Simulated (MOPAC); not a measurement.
A run for MOPAC: AM1 on HF, a point of a bond scan (R = 1.849 Å).

```
AM1 1SCF PRECISE CHARGE=0 THREADS=1
FH

F     -0.00000000 1    -0.00000000 1    -0.09245145 1
H      0.00000000 1     0.00000000 1     1.75657755 1
```

Program output:

```
*******************************************************************************
 **                                                                           **
 **                              MOPAC v23.2.5                                **
 **                                                                           **
 *******************************************************************************
 ** MOPAC's Digital Object Identifier: https://doi.org/10.5281/zenodo.6511958 **
 **                                                                           **
 ** Please cite the open-source release paper for use of this MOPAC version:  **
 ** J. E. Moussa and J. J. P. Stewart (2026)                                  **
 ** MOPAC: An open-source semiempirical molecular orbital program             **
 ** J. Open Source Softw., 11(119), 8025, https://doi.org/10.21105/joss.08025 **
 *******************************************************************************

                              AM1 CALCULATION RESULTS

 *******************************************************************************
 *  AM1        - The AM1 Hamiltonian to be used
 *
 *
 *
 *                 CHARGE ON SYSTEM = 0
 *
 *
 *
 *  PRECISE    - TIGHTER CRITERIA TO BE USED
 *  1SCF       - DO 1 SCF AND THEN STOP
 *  THREADS=1  - MULTI-THREADING NOT USED
 *  T=         - A TIME OF 172800.0 SECONDS REQUESTED
 *  DUMP=N     - RESTART FILE WRITTEN EVERY 7200.0 SECONDS REQUESTED
 *******************************************************************************
AM1 1SCF PRECISE CHARGE=0 THREADS=1
 FH

   ATOM   CHEMICAL          X               Y               Z
  NUMBER   SYMBOL      (ANGSTROMS)     (ANGSTROMS)     (ANGSTROMS)

     1       F         -0.00000000  *  -0.00000000  *  -0.09245145  *
     2       H          0.00000000  *   0.00000000  *   1.75657755  *



          CARTESIAN COORDINATES

    NO.       ATOM           X           Y           Z

     1         F         -0.0000     -0.0000     -0.0925
     2         H          0.0000      0.0000      1.7566

  H: (AM1): M.J.S. DEWAR ET AL, J. AM. CHEM. SOC. 107 3902-3909 (1985)
  F: (AM1): M.J.S. DEWAR AND E. G. ZOEBISCH, THEOCHEM, 180, 1 (1988).

           Empirical Formula: H F  =     2 atoms



      MOLECULAR POINT GROUP   :   C*v


      RHF CALCULATION, NO. OF DOUBLY OCCUPIED LEVELS = 4


 -------------------------------------------------------------------------------
 AM1 1SCF PRECISE CHARGE=0 THREADS=1
 FH



     1SCF WAS SPECIFIED, SO BFGS WAS NOT USED
     SCF FIELD WAS ACHIEVED


                              AM1 CALCULATION
                                                       MOPAC v23.2.5 Linux




          FINAL HEAT OF FORMATION =         78.10538 KCAL/MOL =     326.79289 KJ/MOL


          COSMO AREA              =         47.00 SQUARE ANGSTROMS
          COSMO VOLUME            =         28.09 CUBIC ANGSTROMS

          IONIZATION POTENTIAL    =         11.917610 EV
          HOMO LUMO ENERGIES (EV) =        -11.918 -1.620
          NO. OF FILLED LEVELS    =          4
          MOLECULAR WEIGHT        =         20.0063         POINT GROUP:  C*v

          MOLECULAR DIMENSIONS (Angstroms)

            Atom       Atom       Distance
            H     2    F     1     1.84903
            H     2    F     1     0.00000
            F     1    H     2     0.00000


          SCF CALCULATIONS        =          1





   ATOM   CHEMICAL          X               Y               Z
  NUMBER   SYMBOL      (ANGSTROMS)     (ANGSTROMS)     (ANGSTROMS)

     1       F         -0.00000000  *  -0.00000000  *  -0.09245145  *
     2       H          0.00000000  *   0.00000000  *   1.75657755  *

                             CARTESIAN COORDINATES

   1    F       -0.000000000    -0.000000000    -0.092451450
   2    H        0.000000000     0.000000000     1.756577550


           Empirical Formula: H F  =     2 atoms



      MOLECULAR POINT GROUP   :   C*v


                  EIGENVALUES
 -42.35303 -12.44235 -12.44235 -11.91761  -1.61985


              NET ATOMIC CHARGES AND DIPOLE CONTRIBUTIONS

  ATOM NO.   TYPE          CHARGE      No. of ELECS.   s-Pop       p-Pop
    1          F          -0.349275        7.3493     1.99616     5.35312
    2          H           0.349275        0.6507     0.65073
 DIPOLE           X         Y         Z       TOTAL
 POINT-CHG.     0.000     0.000     3.102     3.102
 HYBRID        -0.000    -0.000     0.105     0.105
 SUM           -0.000    -0.000     3.207     3.207


          ATOMIC ORBITAL ELECTRON POPULATIONS

     Atom    s        px        py        pz
    1  F   1.99616   2.00000   2.00000   1.35312
    2  H   0.65073

 **********************
 *                    *
 * JOB ENDED NORMALLY *
 *                    *
 **********************




 == MOPAC DONE ==
```

The run finished.

Cost: around 0.020 core-seconds (rough).
